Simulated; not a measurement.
In the unnamed program at the r²SCAN level (PAW), GaSe in the hexagonal phase (P6_3/mmc; Ga on 4f, Se on 4f) relaxes to a = 3.772 Å, c = 16.693 Å. Ga has 3 nearest neighbours from 2.46 Å (trigonal pyramidal); Se has 3 nearest neighbours from 2.46 Å (trigonal pyramidal). Against the elements it lies at -0.69 eV/atom, with no fitted shifts.

It is gapped at this level: 1.60 eV (direct). The valence maximum lies at Γ and the conduction minimum at Γ.

Measured, for comparison: gap (eV) 2.02 [temperature not stated; as given in Sangtae Kim, Miso Lee, Changho Hong et al., Scientific Data (2020), doi:10.1038/s41597-020-00723-8] against 1.60 (no spin–orbit coupling). The calculation is for a static lattice.

The cell was relaxed with r²SCAN under the symmetry of its start. A crystal of weakly bound layers computed without a dispersion correction: the cell and the soft elastic constants depend strongly on that. The references are the lowest solids computed at this level, not always the standard phases. Scalar-relativistic: spin–orbit coupling is off unless named, which matters more the heavier the elements.

Potentials: the later of the program's two PAW sets.
